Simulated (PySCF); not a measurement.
# Thiohydroxylamine (H3SN): NMR shifts and electronic excitations in gas and solvents

Aim: compute the NMR shifts and electronic excitations of Thiohydroxylamine (H3SN) (`NS`), and see what a dielectric continuum does where one was used.

The runs use PySCF 2.14.0, with density-fitted response routines of our own; the level of theory stands in each step. All values are computed, except where a source is named. Atoms count from 0, in the outputs and in this text.

**The experiment to reproduce.**

NIST CCCBDB Release 22 (SRD 101), experimental dipoles reports, for the gas: dipole moment 0.961 D.

How close the calculation comes is told below.

## Step 1: The molecule as given

5 atoms, charge 0, multiplicity 1; geometry from: GFN2-xTB. The atoms were then displaced at random by about 0.01 Å, so the start is not that level's minimum.

Bonds of the start (Å): N0–S1 1.69, N0–H2 1.02, N0–H3 1.03, S1–H4 1.33.

## Step 2: Geometry optimisation at PBE0-D3(BJ)/def2-TZVP

The job: settings as JSON, then the geometry in Å.

```
{"job": {"xc": "PBE0", "basis": "def2-TZVP", "d3": "d3bj", "grid": 2, "shake": 0.01, "kind": "geom"}, "charge": 0, "multiplicity": 1}
N     -0.507920     0.170210     0.136150
S      0.938440    -0.488270    -0.440140
H     -1.204300    -0.548240     0.346330
H     -0.901370     0.788850    -0.589660
H      1.708720     0.043470     0.509430
```

On the command line:

```bash
> OMP_NUM_THREADS=1 python probes_run.py task.json out
```

One launch serves the whole session: the jobs run in the order shown.

What it wrote:

```text
step   0  E = -454.56080385  max force = 0.023270
step   1  E = -454.56075685  max force = 0.011137
step   2  E = -454.56168024  max force = 0.002259
step   3  E = -454.56184901  max force = 0.001513
step   4  E = -454.56187979  max force = 0.000581
step   5  E = -454.56188310  max force = 0.000320
optimisation converged
```

Run time: 7.9 s. Hardware: 1 thread of Intel Xeon 6975P-C, shared host; peak memory 0.36 GiB.

Relaxation path: (the energy doesn't fall at every step)

```csv
step,energy from step 0 (eV),largest force component (eV/Å)
0,0.0000,1.1966
1,0.0013,0.5727
2,-0.0238,0.1162
3,-0.0284,0.0778
4,-0.0293,0.0299
5,-0.0294,0.0165
```

Close pairs (by a distance rule), those that changed most:

```
 bond  before (Å)  after (Å)  change (Å)
N0–H3       1.032      1.010      -0.022
N0–S1       1.690      1.704      +0.013
S1–H4       1.333      1.347      +0.013
N0–H2       1.022      1.010      -0.012
```

The final coordinates are the input of the step that follows.

```
                         at the end point                  value
  point group (found at 0.08 Å tolerance)                     Cs
rotational constants (GHz, main isotopes)  148.3, 14.435, 14.173
                        dipole moment (D)                   1.13
```

## Step 3: Nuclear shieldings: PBE0/pcSseg-2

The job: settings as JSON, then the geometry in Å.

```
{"job": {"kind": "nmr", "xc": "PBE0", "basis": "pcSseg-2"}, "charge": 0, "multiplicity": 1}
N     -0.528564     0.139772     0.158060
S      0.932340    -0.452176    -0.488654
H     -1.055614    -0.602386     0.595696
H     -1.085311     0.585896    -0.556922
H      1.770655     0.295346     0.254207
```

With the program's defaults for keys left out, this is: GIAO PBE0/pcSseg-2 NMR shielding, non-relativistic, gas phase.

What it wrote:

```text
coarse grid: 4552 points
cycle   1  E = -454.5484604345  dE =  8.178e-02  |g| = 2.632e-01  |ddm| = 1.544e+00
cycle   2  E = -454.5467643945  dE =  1.696e-03  |g| = 2.877e-01  |ddm| = 4.368e-01
cycle   3  E = -454.5634889467  dE = -1.672e-02  |g| = 6.365e-02  |ddm| = 2.016e-01
cycle   4  E = -454.5643499969  dE = -8.611e-04  |g| = 1.455e-02  |ddm| = 5.237e-02
cycle   5  E = -454.5643910598  dE = -4.106e-05  |g| = 2.489e-03  |ddm| = 1.447e-02
cycle   6  E = -454.5643921640  dE = -1.104e-06  |g| = 6.993e-04  |ddm| = 2.850e-03
final grid: 38856 points
cycle   7  E = -454.5696628873  dE = -2.188e-05  |g| = 6.087e-03  |ddm| = 1.295e-02
cycle   8  E = -454.5696534973  dE =  9.390e-06  |g| = 8.986e-03  |ddm| = 7.867e-03
cycle   9  E = -454.5696699590  dE = -1.646e-05  |g| = 5.335e-04  |ddm| = 5.063e-03
cycle  10  E = -454.5696700128  dE = -5.380e-08  |g| = 1.118e-04  |ddm| = 4.659e-04
cycle  11  E = -454.5696700154  dE = -2.622e-09  |g| = 3.269e-05  |ddm| = 1.124e-04
cycle  12  E = -454.5696700157  dE = -2.794e-10  |g| = 4.459e-06  |ddm| = 3.780e-05
converged SCF energy = -454.5696700157

GIAO shielding tensors (ppm)
atom      isotropic    diamagn.    paramagn.     s11        s22        s33       span
  0 N      269.236     312.833     -43.597    229.762    273.651    304.295     74.532
  1 S      410.686    1053.237    -642.552    214.079    215.321    802.657    588.578
  2 H       30.312      30.998      -0.687     20.630     28.232     42.073     21.443
  3 H       30.308      30.996      -0.688     20.628     28.228     42.067     21.439
  4 H       26.540      29.454      -2.915     19.981     25.179     34.459     14.479
```

Wall time 3.6 s (1 thread of Intel Xeon 6975P-C, shared host); peak memory 0.41 GiB.

The references, computed at this level on geometries of the same kind, shield at (ppm): 1H TMS 31.52, 15N NH3 263.8, 33S CS2 513. Their shielding less the atom's gives the shift. The references are single molecules in the gas phase, so shifts against H2O, NH3, PH3, H3PO4 or CFCl3 are not on the usual liquid scales and can be off by tens of ppm. Atoms listed in one row are averaged.

```csv
atoms,environment,σ (ppm),δ (ppm)
H4,hydrogen on a sulfur bonded to N,26.54,4.98
"H2, H3",hydrogen on a nitrogen bonded to S,30.31,1.21
N0,"nitrogen bonded to S, 2 H",269.2,-5.5
S1,"sulfur bonded to N, H",411,102
```

Charges from the same density, by scheme (e):

```
atoms  Mulliken    IAO  Hirshfeld  ESP fit
   N0     -0.39  -0.72      -0.25    -0.79
   S1     -0.01   0.08      -0.02    -0.18
```

Mayer bond orders: N0–S1 0.97.

## Step 4: NMR shieldings: KT3/pcSseg-2

The job: settings as JSON, then the geometry in Å.

```
{"job": {"kind": "nmr", "xc": "KT3", "basis": "pcSseg-2", "pop": false}, "charge": 0, "multiplicity": 1}
N     -0.528564     0.139772     0.158060
S      0.932340    -0.452176    -0.488654
H     -1.055614    -0.602386     0.595696
H     -1.085311     0.585896    -0.556922
H      1.770655     0.295346     0.254207
```

Level: GIAO KT3/pcSseg-2 NMR shielding, non-relativistic, gas phase.

What it wrote:

```text
coarse grid: 4552 points
cycle   1  E = -458.3570347144  dE =  1.047e-01  |g| = 3.671e-01  |ddm| = 1.529e+00
cycle   2  E = -458.2969830661  dE =  6.005e-02  |g| = 6.262e-01  |ddm| = 7.863e-01
cycle   3  E = -458.3863311149  dE = -8.935e-02  |g| = 1.036e-01  |ddm| = 4.898e-01
cycle   4  E = -458.3890185949  dE = -2.687e-03  |g| = 1.825e-02  |ddm| = 1.108e-01
cycle   5  E = -458.3890904870  dE = -7.189e-05  |g| = 5.140e-03  |ddm| = 1.802e-02
cycle   6  E = -458.3890961729  dE = -5.686e-06  |g| = 1.079e-03  |ddm| = 5.535e-03
final grid: 38856 points
cycle   7  E = -458.4071573447  dE = -1.312e-04  |g| = 6.298e-03  |ddm| = 2.842e-02
cycle   8  E = -458.4071575489  dE = -2.042e-07  |g| = 3.128e-03  |ddm| = 3.754e-03
cycle   9  E = -458.4071576603  dE = -1.114e-07  |g| = 2.390e-03  |ddm| = 3.438e-03
cycle  10  E = -458.4071589511  dE = -1.291e-06  |g| = 2.800e-04  |ddm| = 1.582e-03
cycle  11  E = -458.4071589686  dE = -1.748e-08  |g| = 9.549e-05  |ddm| = 3.858e-04
cycle  12  E = -458.4071589713  dE = -2.713e-09  |g| = 1.523e-05  |ddm| = 1.165e-04
cycle  13  E = -458.4071589714  dE = -5.821e-11  |g| = 2.619e-06  |ddm| = 1.709e-05
converged SCF energy = -458.4071589714

GIAO shielding tensors (ppm)
atom      isotropic    diamagn.    paramagn.     s11        s22        s33       span
  0 N      260.460     311.814     -51.354    217.755    269.136    294.490     76.735
  1 S      408.424    1055.370    -646.946    212.821    219.483    792.968    580.148
  2 H       30.360      31.189      -0.830     20.756     28.715     41.609     20.853
  3 H       30.356      31.187      -0.831     20.754     28.711     41.605     20.851
  4 H       26.635      29.842      -3.207     20.123     25.309     34.474     14.351
```

It took 3 s on 1 thread of Intel Xeon 6975P-C, shared host; peak memory 0.41 GiB.

Key values: δ N0 0.6, S1 127, H4 4.99, H2 1.27 ppm (means over like atoms).

## Step 5: NMR shieldings: wB97X-D/pcSseg-2

The job: settings as JSON, then the geometry in Å.

```
{"job": {"kind": "nmr", "xc": "wB97X-D", "basis": "pcSseg-2", "pop": false}, "charge": 0, "multiplicity": 1}
N     -0.528564     0.139772     0.158060
S      0.932340    -0.452176    -0.488654
H     -1.055614    -0.602386     0.595696
H     -1.085311     0.585896    -0.556922
H      1.770655     0.295346     0.254207
```

With the program's defaults for keys left out, this is: GIAO wB97X-D/pcSseg-2 NMR shielding, non-relativistic, gas phase.

What it wrote:

```text
coarse grid: 4552 points
cycle   1  E = -454.7289654256  dE =  4.648e-02  |g| = 2.640e-01  |ddm| = 1.528e+00
cycle   2  E = -454.7445937113  dE = -1.563e-02  |g| = 1.476e-01  |ddm| = 3.572e-01
cycle   3  E = -454.7481967180  dE = -3.603e-03  |g| = 4.830e-02  |ddm| = 8.820e-02
cycle   4  E = -454.7486589910  dE = -4.623e-04  |g| = 1.315e-02  |ddm| = 3.586e-02
cycle   5  E = -454.7487075714  dE = -4.858e-05  |g| = 3.695e-03  |ddm| = 1.767e-02
cycle   6  E = -454.7487112983  dE = -3.727e-06  |g| = 6.846e-04  |ddm| = 6.203e-03
final grid: 38856 points
cycle   7  E = -454.7557706558  dE = -7.805e-05  |g| = 5.135e-03  |ddm| = 1.789e-02
cycle   8  E = -454.7557711373  dE = -4.815e-07  |g| = 5.292e-03  |ddm| = 5.616e-03
cycle   9  E = -454.7557764047  dE = -5.267e-06  |g| = 4.422e-04  |ddm| = 2.642e-03
cycle  10  E = -454.7557765041  dE = -9.944e-08  |g| = 1.746e-04  |ddm| = 6.636e-04
cycle  11  E = -454.7557765215  dE = -1.744e-08  |g| = 4.241e-05  |ddm| = 3.586e-04
cycle  12  E = -454.7557765236  dE = -2.028e-09  |g| = 1.554e-05  |ddm| = 1.680e-04
cycle  13  E = -454.7557765237  dE = -1.369e-10  |g| = 3.608e-06  |ddm| = 3.798e-05
converged SCF energy = -454.7557765237

GIAO shielding tensors (ppm)
atom      isotropic    diamagn.    paramagn.     s11        s22        s33       span
  0 N      269.183     313.202     -44.019    232.646    272.681    302.222     69.576
  1 S      404.488    1053.384    -648.896    197.488    216.912    799.063    601.575
  2 H       30.430      31.128      -0.698     20.905     28.287     42.097     21.192
  3 H       30.425      31.124      -0.699     20.903     28.282     42.089     21.186
  4 H       26.674      29.509      -2.835     20.186     25.278     34.559     14.373
```

Run time: 2.7 s. Hardware: 1 thread of Intel Xeon 6975P-C, shared host; peak memory 0.43 GiB.

In short: δ N0 -7.0, S1 106, H4 4.96, H2 1.21 ppm (means over like atoms).

## Step 6: Nuclear shieldings: B97-2/pcSseg-2

The job: settings as JSON, then the geometry in Å.

```
{"job": {"kind": "nmr", "xc": "B97-2", "basis": "pcSseg-2", "pop": false}, "charge": 0, "multiplicity": 1}
N     -0.528564     0.139772     0.158060
S      0.932340    -0.452176    -0.488654
H     -1.055614    -0.602386     0.595696
H     -1.085311     0.585896    -0.556922
H      1.770655     0.295346     0.254207
```

Method: GIAO B97-2/pcSseg-2 NMR shielding, non-relativistic, gas phase.

What it wrote:

```text
coarse grid: 4552 points
cycle   1  E = -454.7597818328  dE =  8.296e-02  |g| = 2.709e-01  |ddm| = 1.543e+00
cycle   2  E = -454.7549992132  dE =  4.783e-03  |g| = 3.212e-01  |ddm| = 4.685e-01
cycle   3  E = -454.7764639513  dE = -2.146e-02  |g| = 6.224e-02  |ddm| = 2.243e-01
cycle   4  E = -454.7773200993  dE = -8.561e-04  |g| = 1.529e-02  |ddm| = 5.656e-02
cycle   5  E = -454.7773647882  dE = -4.469e-05  |g| = 2.552e-03  |ddm| = 1.439e-02
cycle   6  E = -454.7773659340  dE = -1.146e-06  |g| = 7.486e-04  |ddm| = 2.846e-03
final grid: 38856 points
cycle   7  E = -454.7823778297  dE = -2.813e-05  |g| = 2.299e-03  |ddm| = 1.191e-02
cycle   8  E = -454.7823779350  dE = -1.052e-07  |g| = 1.146e-03  |ddm| = 1.222e-03
cycle   9  E = -454.7823780349  dE = -9.993e-08  |g| = 7.035e-04  |ddm| = 9.526e-04
cycle  10  E = -454.7823781422  dE = -1.073e-07  |g| = 1.021e-04  |ddm| = 4.431e-04
cycle  11  E = -454.7823781441  dE = -1.893e-09  |g| = 2.941e-05  |ddm| = 9.885e-05
cycle  12  E = -454.7823781443  dE = -2.331e-10  |g| = 2.258e-06  |ddm| = 3.055e-05
converged SCF energy = -454.7823781443

GIAO shielding tensors (ppm)
atom      isotropic    diamagn.    paramagn.     s11        s22        s33       span
  0 N      265.698     312.991     -47.292    226.338    271.491    299.266     72.928
  1 S      408.372    1053.774    -645.402    213.448    215.189    796.478    583.031
  2 H       30.387      31.044      -0.657     20.814     28.365     41.982     21.168
  3 H       30.383      31.042      -0.659     20.813     28.361     41.976     21.164
  4 H       26.700      29.595      -2.895     20.156     25.355     34.589     14.432
```

Run time: 2.2 s. Hardware: 1 thread of Intel Xeon 6975P-C, shared host; peak memory 0.43 GiB.

Key values: δ N0 -3.9, S1 109, H4 4.94, H2 1.25 ppm (means over like atoms).

## Step 7: NMR shieldings: WP04/pcSseg-2 in chloroform

The job: settings as JSON, then the geometry in Å.

```
{"job": {"kind": "nmr", "xc": "WP04", "basis": "pcSseg-2", "pop": false, "solvent": "chloroform"}, "charge": 0, "multiplicity": 1}
N     -0.528564     0.139772     0.158060
S      0.932340    -0.452176    -0.488654
H     -1.055614    -0.602386     0.595696
H     -1.085311     0.585896    -0.556922
H      1.770655     0.295346     0.254207
```

With the program's defaults for keys left out, this is: GIAO WP04/pcSseg-2 NMR shielding, non-relativistic, IEF-PCM chloroform.

What it wrote:

```text
coarse grid: 4552 points
cycle   1  E = -459.9013251030  dE =  9.267e-02  |g| = 5.057e-01  |ddm| = 1.533e+00
cycle   2  E = -459.8395212786  dE =  6.180e-02  |g| = 7.237e-01  |ddm| = 7.936e-01
cycle   3  E = -459.9514014532  dE = -1.119e-01  |g| = 1.114e-01  |ddm| = 4.590e-01
cycle   4  E = -459.9539923396  dE = -2.591e-03  |g| = 1.424e-02  |ddm| = 8.998e-02
cycle   5  E = -459.9540281152  dE = -3.578e-05  |g| = 4.899e-03  |ddm| = 1.619e-02
cycle   6  E = -459.9540330072  dE = -4.892e-06  |g| = 5.803e-04  |ddm| = 3.829e-03
final grid: 38856 points
cycle   7  E = -459.9605114813  dE = -3.223e-05  |g| = 4.625e-03  |ddm| = 1.227e-02
cycle   8  E = -459.9605036586  dE =  7.823e-06  |g| = 7.625e-03  |ddm| = 5.701e-03
cycle   9  E = -459.9605154990  dE = -1.184e-05  |g| = 3.132e-04  |ddm| = 3.912e-03
cycle  10  E = -459.9605155214  dE = -2.246e-08  |g| = 8.506e-05  |ddm| = 3.021e-04
cycle  11  E = -459.9605155231  dE = -1.660e-09  |g| = 1.683e-05  |ddm| = 7.915e-05
cycle  12  E = -459.9605155231  dE = -4.513e-11  |g| = 1.904e-06  |ddm| = 1.233e-05
converged SCF energy = -459.9605155231

GIAO shielding tensors (ppm)
atom      isotropic    diamagn.    paramagn.     s11        s22        s33       span
  0 N      250.884     314.481     -63.597    215.513    260.385    276.755     61.242
  1 S      352.385    1057.069    -704.685    135.009    169.306    752.839    617.830
  2 H       30.105      30.802      -0.697     21.073     27.916     41.325     20.253
  3 H       30.101      30.800      -0.700     21.071     27.913     41.318     20.247
  4 H       27.103      29.728      -2.625     20.763     25.673     34.874     14.111
```

It took 2.5 s on 1 thread of Intel Xeon 6975P-C, shared host; peak memory 0.44 GiB.

In short: δ N0 -0.8, S1 127, H4 4.77, H2 1.77 ppm (means over like atoms).

## Step 8: Shielding tensors: wB97X-D/pcSseg-2 in chloroform

The job: settings as JSON, then the geometry in Å.

```
{"job": {"kind": "nmr", "xc": "wB97X-D", "basis": "pcSseg-2", "pop": false, "solvent": "chloroform"}, "charge": 0, "multiplicity": 1}
N     -0.528564     0.139772     0.158060
S      0.932340    -0.452176    -0.488654
H     -1.055614    -0.602386     0.595696
H     -1.085311     0.585896    -0.556922
H      1.770655     0.295346     0.254207
```

With the program's defaults for keys left out, this is: GIAO wB97X-D/pcSseg-2 NMR shielding, non-relativistic, IEF-PCM chloroform.

What it wrote:

```text
coarse grid: 4552 points
cycle   1  E = -454.7362142181  dE =  3.941e-02  |g| = 2.537e-01  |ddm| = 1.527e+00
cycle   2  E = -454.7505831366  dE = -1.437e-02  |g| = 1.407e-01  |ddm| = 3.328e-01
cycle   3  E = -454.7538156381  dE = -3.233e-03  |g| = 4.794e-02  |ddm| = 8.259e-02
cycle   4  E = -454.7542835834  dE = -4.679e-04  |g| = 1.176e-02  |ddm| = 3.423e-02
cycle   5  E = -454.7543304321  dE = -4.685e-05  |g| = 3.485e-03  |ddm| = 1.770e-02
cycle   6  E = -454.7543345507  dE = -4.119e-06  |g| = 7.479e-04  |ddm| = 5.861e-03
final grid: 38856 points
cycle   7  E = -454.7613415349  dE = -7.796e-05  |g| = 5.131e-03  |ddm| = 1.814e-02
cycle   8  E = -454.7613426256  dE = -1.091e-06  |g| = 5.154e-03  |ddm| = 5.513e-03
cycle   9  E = -454.7613475437  dE = -4.918e-06  |g| = 4.560e-04  |ddm| = 2.415e-03
cycle  10  E = -454.7613476706  dE = -1.270e-07  |g| = 1.922e-04  |ddm| = 7.933e-04
cycle  11  E = -454.7613476957  dE = -2.505e-08  |g| = 4.861e-05  |ddm| = 4.457e-04
cycle  12  E = -454.7613476985  dE = -2.860e-09  |g| = 1.626e-05  |ddm| = 1.963e-04
cycle  13  E = -454.7613476987  dE = -1.529e-10  |g| = 3.748e-06  |ddm| = 4.145e-05
converged SCF energy = -454.7613476987

GIAO shielding tensors (ppm)
atom      isotropic    diamagn.    paramagn.     s11        s22        s33       span
  0 N      272.617     313.483     -40.866    237.513    275.830    304.507     66.994
  1 S      419.042    1053.603    -634.561    217.011    226.338    813.777    596.766
  2 H       30.073      30.689      -0.616     20.564     27.601     42.053     21.489
  3 H       30.068      30.686      -0.617     20.562     27.597     42.045     21.483
  4 H       26.433      29.257      -2.825     19.902     24.928     34.468     14.567
```

Wall time 3.3 s (1 thread of Intel Xeon 6975P-C, shared host); peak memory 0.44 GiB.

In short: δ N0 -8.1, S1 91, H4 5.18, H2 1.54 ppm (means over like atoms).

## Step 9: Ultraviolet spectrum: PBE0/aug-cc-pVTZ

The job: settings as JSON, then the geometry in Å.

```
{"job": {"kind": "uv", "xc": "PBE0", "basis": "aug-cc-pVTZ", "ip": false, "dynamic": true}, "charge": 0, "multiplicity": 1}
N     -0.528564     0.139772     0.158060
S      0.932340    -0.452176    -0.488654
H     -1.055614    -0.602386     0.595696
H     -1.085311     0.585896    -0.556922
H      1.770655     0.295346     0.254207
```

With the program's defaults for keys left out, this is: TDDFT PBE0/aug-cc-pVTZ, vertical, gas phase, core orbitals frozen in the response.

What it wrote:

```text
coarse grid: 4552 points
cycle   1  E = -454.5468927815  dE =  8.842e-02  |g| = 2.471e-01  |ddm| = 3.868e+00
cycle   2  E = -454.5448080971  dE =  2.085e-03  |g| = 2.879e-01  |ddm| = 7.664e-01
cycle   3  E = -454.5616233114  dE = -1.682e-02  |g| = 5.505e-02  |ddm| = 3.927e-01
cycle   4  E = -454.5623090130  dE = -6.857e-04  |g| = 1.442e-02  |ddm| = 8.732e-02
cycle   5  E = -454.5623579777  dE = -4.896e-05  |g| = 2.501e-03  |ddm| = 2.018e-02
cycle   6  E = -454.5623593779  dE = -1.400e-06  |g| = 6.511e-04  |ddm| = 4.064e-03
final grid: 38856 points
cycle   7  E = -454.5659853034  dE = -1.706e-05  |g| = 6.716e-03  |ddm| = 7.596e-02
cycle   8  E = -454.5659739427  dE =  1.136e-05  |g| = 9.813e-03  |ddm| = 1.864e-02
cycle   9  E = -454.5659938689  dE = -1.993e-05  |g| = 6.986e-04  |ddm| = 1.166e-02
cycle  10  E = -454.5659939766  dE = -1.077e-07  |g| = 1.367e-04  |ddm| = 9.993e-04
cycle  11  E = -454.5659939816  dE = -4.921e-09  |g| = 3.080e-05  |ddm| = 2.251e-04
cycle  12  E = -454.5659939818  dE = -2.799e-10  |g| = 6.452e-06  |ddm| = 5.023e-05
converged SCF energy = -454.5659939818

Static polarisability (au): isotropic 33.176, principal 30.334 30.377 38.817

Singlet excitations
state   eV       nm        f      main configurations
  1   5.1335    241.5   0.00338   H->L 0.90
  2   5.7244    216.6   0.02621   H-1->L 0.96
  3   6.0030    206.5   0.03664   H->L+1 0.97
  4   6.4853    191.2   0.00214   H->L+3 0.84, H->L 0.09
  5   6.6090    187.6   0.02206   H-1->L+1 0.94
  6   6.8487    181.0   0.01524   H->L+2 0.98
  7   7.1123    174.3   0.04855   H-1->L+3 0.92
  8   7.2527    170.9   0.00019   H-1->L+2 0.95
  9   7.3536    168.6   0.00019   H->L+4 0.94
 10   7.9463    156.0   0.03229   H-1->L+4 0.98

Triplet excitations (Tamm-Dancoff, eV): 4.5626 5.0741 5.5605 6.2340
```

Wall time 4.4 s (1 thread of Intel Xeon 6975P-C, shared host); peak memory 0.51 GiB.

The orbitals next to the gap, with their largest atomic shares:

```
orbital      eV                      atoms
 HOMO−3  -12.66  N0 36 %, S1 31 %, H4 20 %
 HOMO−2  -11.23  S1 49 %, N0 31 %, H4 11 %
 HOMO−1   -7.62   N0 51 %, S1 28 %, H4 7 %
   HOMO   -7.09  S1 67 %, N0 16 %, H4 14 %
   LUMO   -0.48  S1 28 %, H3 26 %, H2 26 %
 LUMO+1    0.15  H4 59 %, S1 26 %, N0 10 %
 LUMO+2    0.71  H2 29 %, H3 28 %, S1 24 %
```

With each of the 10 states as a Gaussian band of 0.4 eV half-width at 1/e, the curve within the window shown has maxima at 209 nm (ε 2,300), 177 nm (ε 2,700), 156 nm (ε 1,300) L/(mol cm). Beyond the last state computed it falls off for lack of states. The curve at chosen wavelengths:

```csv
nm,ε (L/mol/cm)
150,746
155,1316
160,1170
165,1210
170,2002
175,2667
180,2623
184,2275
189,1824
194,1632
199,1804
204,2143
209,2320
214,2165
219,1745
224,1242
229,809
234,507
239,323
243,233
248,161
253,110
258,73
263,46
268,27
273,15
```

Further results of this job:

| property | computed | measured |
| --- | --- | --- |
| dipole moment (D) | 1.12 | 0.96 |
| polarisability (Å³) | 4.92 | – |
| HOMO–LUMO gap (eV) | 6.61 | – |
| −ε(HOMO) (eV) | 7.09 | – |
| C6 with itself (au) | 421 | – |

Measured: gas; NIST CCCBDB Release 22 (SRD 101), experimental dipoles.

[end of part 1 of 2]
